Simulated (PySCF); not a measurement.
# CS (carbon monosulfide) at RPA@PBE/STO-6G

What is the energy change on altering one bond length of CS (carbon monosulfide) at RPA@PBE/STO-6G? 

Program for the calculation: PySCF 2.14.0.

**Experimental background.**

From NIST CCCBDB, for the gas: dipole moment 1.98 D.

The session ends by setting its results against them.

## (1) The structure to begin with

CS: 2 atoms, total charge 0, spin state singlet. SMILES: `[C-]#[S+]`. Geometry: the measured bond length.

Bond lengths: C1–S2 1.535 Å.

## (2) The energy at RPA@PBE/STO-6G

job.py reads:

```python
from pyscf import gto, dft
from pyscf.gw.rpa import RPA

mol = gto.M(
    atom='''
C      0.000000     0.000000     0.000000
S      0.000000     0.000000     2.900618
''',
    max_memory=1860,
    verbose=3,
    basis='sto-6g',
    unit='bohr',
    spin=0,
)

calc0 = dft.RKS(mol)
calc0.xc = 'pbe'
calc0.grids.level = 5
calc0.conv_tol = 1e-10
calc0.kernel()
if not calc0.converged:
    calc0 = calc0.newton().run(calc0.mo_coeff, calc0.mo_occ)

rpa = RPA(calc0, frozen=6)
rpa.kernel()
e_exx = calc0.to_hf().energy_tot(calc0.make_rdm1())
e_final = e_exx + rpa.e_corr
print('E = %.10f Eh' % e_final)
```

On the command line:

```bash
OMP_NUM_THREADS=1 python job.py
```

The program printed:

```text
converged SCF energy = -434.478443174004

WARN: Even tempered Gaussians are generated as DF auxbasis for  C S

E(RPA) = -434.018439681618  E_corr = -0.195246907178498  E_hf = -433.82319277444
E = -434.0200773861 Eh
```

Wall time 1.7 s (1 thread of Arm Neoverse V1, shared host); peak memory 0.17 GiB.

## (3) The distorted shape

job.py reads:

```python
from pyscf import gto, dft
from pyscf.gw.rpa import RPA

mol = gto.M(
    atom='''
C      0.000000     0.000000    -0.580068
S      0.000000     0.000000     2.900618
''',
    max_memory=1860,
    verbose=3,
    unit='bohr',
    basis='sto-6g',
)

ks = dft.RKS(mol, xc='pbe')
ks.conv_tol = 1e-10
ks.grids.level = 5
ks.kernel()
if not ks.converged:
    ks = ks.newton().run(ks.mo_coeff, ks.mo_occ)

rpa = RPA(ks, frozen=6)
rpa.kernel()
e_exx = ks.to_hf().energy_tot(ks.make_rdm1())
energy = e_exx + rpa.e_corr
print('Final energy', energy)
```

On the command line:

```bash
OMP_NUM_THREADS=1 python job.py
```

The program printed:

```text
converged SCF energy = -434.432295438993

WARN: Even tempered Gaussians are generated as DF auxbasis for  S C

E(RPA) = -433.976923223723  E_corr = -0.256531263112083  E_hf = -433.720391960611
Final energy -433.9780686934548
```

It took 2.2 s on 1 thread of Arm Neoverse V1, shared host; peak memory 0.17 GiB.

## (4) Results

At RPA@PBE/STO-6G, 6 core orbitals frozen:

| quantity | value |
| --- | --- |
| first shape: total energy | -434.02008 Eh |
| first shape: dipole moment (PBE Kohn–Sham density) | 1.64 D |
| first shape: HOMO energy (PBE Kohn–Sham orbitals) | -3.56 eV |
| first shape: LUMO energy (PBE Kohn–Sham orbitals) | 0.79 eV |
| first shape: HOMO–LUMO gap (PBE Kohn–Sham orbitals) | 4.35 eV |
| first shape: RPA correlation energy (valence) | -195.2 mEh |
| distorted shape: total energy | -433.97807 Eh |
| distorted shape: dipole moment (PBE Kohn–Sham density) | 0.83 D |
| distorted shape: HOMO energy (PBE Kohn–Sham orbitals) | -4.07 eV |
| distorted shape: LUMO energy (PBE Kohn–Sham orbitals) | -0.25 eV |
| distorted shape: HOMO–LUMO gap (PBE Kohn–Sham orbitals) | 3.82 eV |
| distorted shape: RPA correlation energy (valence) | -256.5 mEh |
| energy change with the C1–S2 bond stretched from 1.535 to 1.842 Å | 1.143 eV |

**Reading.** With the C1–S2 bond stretched from 1.535 to 1.842 Å the energy rises by 1.14 eV (110 kJ/mol). The first shape isn't relaxed at this level, so the change isn't measured from a minimum. Experiment gives 1.98 D for the dipole moment (NIST CCCBDB), so the computed value is 0.34 D (17 %) too low.
